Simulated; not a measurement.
**AlN2 (quartet): from Hartree-Fock to the top rungs, def2-QZVPP**

Aim: climb from Hartree-Fock through coupled cluster for AlN2 (quartet) at one geometry and basis, and see what each rung misses.

Computed with an electronic-structure code, Gaussian basis. Level: def2-QZVPP, core rule «outside noble gas», up to 7 orbitals frozen.

Plan: UHF; ROHF; CCSD(T) on UHF.

5 further runs of the same task are left out: 1 that didn't finish, 4 set aside as unsound or not needed. Runs told in other sessions of the task aren't counted.

### 1 The system

The geometry is a PBE0/def2-TZVP stationary point (not a proven minimum) of the parent state, kept for this charge and spin.

3 atoms, charge 0, spin multiplicity 4.

Atoms are counted from 1 here; the program's logs count them from 0.

Bond lengths: N1–Al2 1.868 Å, Al2–N3 1.740 Å. Angles: N1–Al2–N3 180.0°.

In the tables R marks a restricted open-shell determinant and U an unrestricted one; energies count from the table's Hartree-Fock row.

### 2 UHF

Input file in.yaml:

```yaml
crystal:
  periodic: [false, false, false]
  atoms:
    - {symbol: N, position_ang: [0.000000, 0.000000, 1.825500]}
    - {symbol: Al, position_ang: [0.000000, 0.000000, -0.043000]}
    - {symbol: N, position_ang: [0.000000, 0.000000, -1.782500]}
basis:
  gaussian: {orbitals: "def2-QZVPP.json"}
magnetization: {spin_polarized: true, initial_magnetization: 3}
hamiltonian: {xc: hf}
output: {orbitals: {seedname: orbitals}}
```

On the command line:

```sh
> dft run in.yaml --threads 1 --pin off --events-out ev --progress --plain --max-ram 2393MiB
```

Output:

```text
Error: <dir> is not in the Basis Set Exchange's JSON format: expected `,` or `]` at line 1 column 122987
```

Run time: 0.05 s. Hardware: 1 thread of Arm Neoverse V2, shared host.

The run was refused; it gives no energy for the table.

### 3 ROHF

Edit in.yaml of step 2 so:

```diff
@@ -8,3 +8,3 @@
   gaussian: {orbitals: "def2-QZVPP.json"}
-magnetization: {spin_polarized: true, initial_magnetization: 3}
+magnetization: {spin_polarized: false, initial_magnetization: 3}
 hamiltonian: {xc: hf}
```

Launched as before.

Output, shortened:

```text
Functional definition: HF
  name "HF"
  cite "Fock, Z. Phys. 61, 126 (1930) doi:10.1007/BF01340294"
  parent pbe
[...]
884 factors; their error is unknown
[...]
mean field -9542.69679615 eV, -350.6876389862 hartree, gradient 6.1e-5 eV, S^2 3.750000; 5 other end points of the search recorded, 0 dependent functions left out
reference -9542.69679615 eV, -350.6876389862 hartree; 15, 12 occupied and 169, 172 virtual orbitals, 884 factors
Total energy: -9542.69679615 eV, -350.6876389862 hartree
```

Wall time 23 s (1 thread of Arm Neoverse V2, shared host); peak memory 0.38 GiB.

### 4 CCSD(T) on UHF

Edit in.yaml of step 3 so:

```diff
@@ -8,4 +8,3 @@
   gaussian: {orbitals: "def2-QZVPP.json"}
-magnetization: {spin_polarized: false, initial_magnetization: 3}
-hamiltonian: {xc: hf}
-output: {orbitals: {seedname: orbitals}}
+magnetization: {spin_polarized: true, initial_magnetization: 3}
+correlation: {method: ccsd_t, electrons: outside_noble_gas}
```

On the command line:

```sh
> dft run in.yaml --threads 4 --pin off --events-out ev --progress --plain --max-ram 9574MiB
```

Output, shortened:

```text
Functional definition: HF
  name "HF"
  cite "Fock, Z. Phys. 61, 126 (1930) doi:10.1007/BF01340294"
  parent pbe
[...]
1120 factors; integrals over basis functions are off by at most 8.4e-4 eV
[...]
mean field -9543.27166045 eV, -350.7087648596 hartree, gradient 2.8e-6 eV, S^2 4.322048; 21 other end points of the search recorded, 0 dependent functions left out
determinant -9543.27166045 eV, -350.7087648596 hartree, with singles and doubles -9554.24167536 eV, -351.1119054718 hartree
determinant -9543.23615305 eV, -350.7074599867 hartree, with singles and doubles -9554.31334280 eV, -351.1145392018 hartree
determinant -9542.26574779 eV, -350.6717982512 hartree, with singles and doubles -9553.39199366 eV, -351.0806802454 hartree
determinant -9542.15248396 eV, -350.6676358822 hartree, with singles and doubles -9553.37827790 eV, -351.0801762006 hartree
determinant -9541.87013885 eV, -350.6572598910 hartree, with singles and doubles -9551.95938309 eV, -351.0280327781 hartree
determinant -9540.77102795 eV, -350.6168683104 hartree, with singles and doubles -9553.04116128 eV, -351.0677873933 hartree
determinant -9543.27166045 eV, -350.7087648596 hartree, with singles and doubles -9554.19337142 eV, -351.1101303348 hartree
determinant -9543.23615305 eV, -350.7074599867 hartree, with singles and doubles -9554.23418300 eV, -351.1116301329 hartree
7 core orbitals not correlated: weight in the atoms' cores, before any rotation towards them, 1.000 or more for the frozen orbitals, at most 0.000 for the correlated occupied ones
reference -9543.23615305 eV, -350.7074599867 hartree; 8, 5 occupied and 169, 172 virtual orbitals, 1120 factors
second order -9.65708599 eV of doubles, -0.00000000 eV of singles
cycle   1  -10.99802916 eV  change    8.0e-7 eV  update   4.6e-6
perturbative correction -0.60544280 eV, -0.0222496124 hartree
Total energy: -9554.83962500 eV, -351.1338797159 hartree
```

Wall time 2.1 min (4 threads of Arm Neoverse V2, shared host); peak memory 4.3 GiB.

From the report: ⟨S²⟩ of the determinant 4.271 (pure quartet: 3.75); correlation -11.6035 eV; T1 0.071; largest double amplitude 0.08. The determinant of CCSD(T) (⟨S²⟩ 4.27) is far from a pure spin state, so its energy mixes those of several spin states; high orders of coupled cluster remove much of that, low ones don't.

### 5 Misses and costs

No level here is safe as a reference; UCCSD(T) serves as a yardstick only. Rows without a time are mean-field rows or come out of runs for another level: lower rungs of the coupled-cluster runs, or the Hartree-Fock search.

Differences are taken before rounding.

```csv
method,energy from the lowest ROHF (meV),from UCCSD(T) (meV),time
ROHF,0.0,+12142.8,
UHF,-574.9,+11568.0,
UMP2,-10196.4,+1946.4,
UCCSD,-11537.4,+605.4,
UCCSD(T),-12142.8,0,2.1 min
```

### 6 Summary of results

| quantity | value |
| --- | --- |
| UCCSD(T) from the ROHF energy | -12.1428 eV |
| UMP2 from UCCSD(T) | +1946.4 meV |

Coupled cluster took another determinant than the lowest Hartree-Fock one. Warnings: coupled cluster took another determinant than the lowest.
